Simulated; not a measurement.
**SiC, first-principles data**

SiC:
```yaml
crystal:
  lattice:
    - [3.07588, 0.00000, 0.00000]
    - [-1.53794, 2.66379, 0.00000]
    - [0.00000, 0.00000, 5.04757]
  atoms:
    - { symbol: Si, position: [0.66667, 0.33333, 0.00051] }
    - { symbol: Si, position: [0.33333, 0.66667, 0.50051] }
    - { symbol: C, position: [0.66667, 0.33333, 0.62469] }
    - { symbol: C, position: [0.33333, 0.66667, 0.12469] }
```

Space group P6_3mc (No. 186), wurtzite; conventional cell a = b = 3.0759 Å, c = 5.0476 Å, α = β = 90.00°, γ = 120.00°.

Method: DFT-PBEsol with PAW potentials. Structure relaxed to zero pressure with the same functional. Other levels are named where they apply.

### Cell and energy

```yaml
volume_per_atom: 10.34 Å³
density: 3.22 g/cm³
Formation energy from the elements (no fitted shifts): -0.26 eV/atom
```

### Electronic structure

```yaml
band_gap: 2.12 eV (indirect)
valence_band_maximum: at Γ
conduction_band_minimum: at K (2 equivalent valleys)
smallest_direct_gap_on_the_standard_path: 3.86 eV
electron_effective_mass: 0.26, 0.43, 0.43 mₑ (principal values)
Weight of the conduction-edge state by species (Voronoi cells): Si 60 %, C 40 %
Hole effective mass, band 1 of 2 at the edge: 2.5 along x, 1.5 along z (mₑ)
Hole effective mass, band 2 of 2 at the edge: 0.32 along x, 1.5 along z (mₑ)
Weight of the valence-edge state by species (Voronoi cells): C 81 %, Si 19 %
HSE06 gap on the PBEsol cell: 3.16 eV
```

### Mechanics

```yaml
Bulk modulus (Birch–Murnaghan fit): 222 GPa
Pressure derivative B′: 3.9
Elastic constants (relaxed ions, GPa): C11 = 503, C12 = 111, C13 = 57.5, C33 = 544, C44 = 150
mechanical_stability: stable (all eigenvalues of C positive)
hill_bulk_and_shear_moduli: 222 and 184 GPa
Young's modulus: 433 GPa
Poisson's ratio: 0.18
debye_temperature_from_the_elastic_constants: 1140 K
Piezoelectric stress constants (proper, relaxed ions, C/m²): e15 = e24 = 0.08, e31 = e32 = 0.22, e33 = -0.48
```

### Dielectric response

```yaml
Electronic dielectric constant ε∞ (DFPT): 7.02 (xx = yy), 7.39 (zz)
Born charges (a third of the trace): Si +2.75, C -2.75 e
Largest static χ(2) component: 13 pm/V
```

Measured values beside these (the calculation is for a static lattice, so differences also hold thermal and zero-point effects unless the basis says static lattice):

```tsv
quantity	measured	PBEsol	basis and source
gap (eV)	3.33	2.12; HSE06 3.16	temperature not stated; as given in Daiki Deguchi, Kazunori Sato, Hiori Kino et al., Japanese Journal of Applied Physics (2016), arXiv:1512.06930
a (Å)	3.076	3.076	room temperature; as given in Beate Paulus, Fa-Jian Shi, Hermann Stoll, Journal of Physics Condensed Matter (1997), arXiv:cond-mat/9701136
c (Å)	5.048	5.048	room temperature; as given in Beate Paulus, Fa-Jian Shi, Hermann Stoll, Journal of Physics Condensed Matter (1997), arXiv:cond-mat/9701136
```

The cell was relaxed with PBEsol under the symmetry of its start. The references are the lowest solids computed at this level, not always the standard phases.

Potentials: the later of the program's two PAW sets.
